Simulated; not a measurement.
**Computed properties of BaTiO₃**

BaTiO₃:
```
BaTiO3
1.0
    3.99407     0.00000     0.00000
    0.00000     3.99407     0.00000
    0.00000     0.00000     3.99407
Ba Ti O
1 1 3
Cartesian
  0.00000   0.00000   0.00000
  1.99703   1.99703   1.99703
  0.00000   1.99703   1.99703
  1.99703   1.99703   0.00000
  1.99703   0.00000   1.99703
```

Space group Pm-3m (No. 221), cubic perovskite; conventional cell a = 3.994 Å, b = 3.994 Å, c = 3.994 Å, α = 90.00°, β = 90.00°, γ = 90.00°.

Method: DFT-r²SCAN with PAW potentials. Geometry: relaxed at this level of theory. Other levels are named where they apply.

### Cell and energy

- Volume per atom: 12.74 Å³
- Density: 6.08 g/cm³
- Formation energy from the elements (no fitted shifts): -3.37 eV/atom

### Electronic structure

* **Band gap**: 2.17 eV (indirect)
* **Valence-band maximum**: at R
* **Conduction-band minimum**: at Γ
* **Smallest direct gap on the standard path**: 2.28 eV
* **Electron effective mass, band 1 of 3 at the edge**: 8.1 along [100], 0.97 along [110], 0.75 along [111] (mₑ)
* **Electron effective mass, band 2 of 3 at the edge**: 0.43 along [100], 0.72 along [110], 0.59 along [111] (mₑ)
* **Electron effective mass, band 3 of 3 at the edge**: 0.43 along [100], 0.44 along [110], 0.59 along [111] (mₑ)
* **Electron effective mass with spin–orbit coupling, band 1 of 2 at the edge**: 1.2 along [100], 0.83 along [110], 0.69 along [111] (mₑ)
* **Electron effective mass with spin–orbit coupling, band 2 of 2 at the edge**: 0.44 along [100], 0.51 along [110], 0.59 along [111] (mₑ)
* **HSE06 gap on the r²SCAN cell**: 3.21 eV
* **Gap with spin–orbit coupling**: 2.16 eV

### Mechanics

- Bulk modulus (Birch–Murnaghan fit): 181 GPa
- Pressure derivative B′: 4.5

### Charges

- Bader charges: Ba +1.57, Ti +2.32, O -1.30 e

Measured values beside these (the calculation is for a static lattice, so differences also hold thermal and zero-point effects unless the basis says static lattice):

| quantity | measured | r²SCAN | basis and source |
|---|---|---|---|
| gap (eV) | 3.20 | 2.17 (2.16 with spin–orbit coupling); HSE06 3.21 | temperature not stated; as given in Yu-ichiro Matsushita, Kazuma Nakamura, Atsushi Oshiyama, Physical Review B (2011), arXiv:1104.2769 |
| a (Å) | 4.001 | 3.994 | high temperature; as given in Yubo Zhang, Jianwei Sun, John P. Perdew et al., Physical review. B. (2017), arXiv:1702.04817 |
| B₀ (GPa) | 162 | 181 | temperature not stated; as given in Yu-ichiro Matsushita, Kazuma Nakamura, Atsushi Oshiyama, Physical Review B (2011), arXiv:1104.2769 |

This is a known high-temperature phase of the composition, computed here at zero pressure and temperature. The cell was relaxed with r²SCAN under the symmetry of its start; its stability against distortions is not shown here. The run is not spin-polarised. The references are the lowest solids computed at this level, not always the standard phases (solids in place of the gases). Scalar-relativistic: spin–orbit coupling is off unless named, which matters more the heavier the elements.

Potentials: the later of the program's two PAW sets.
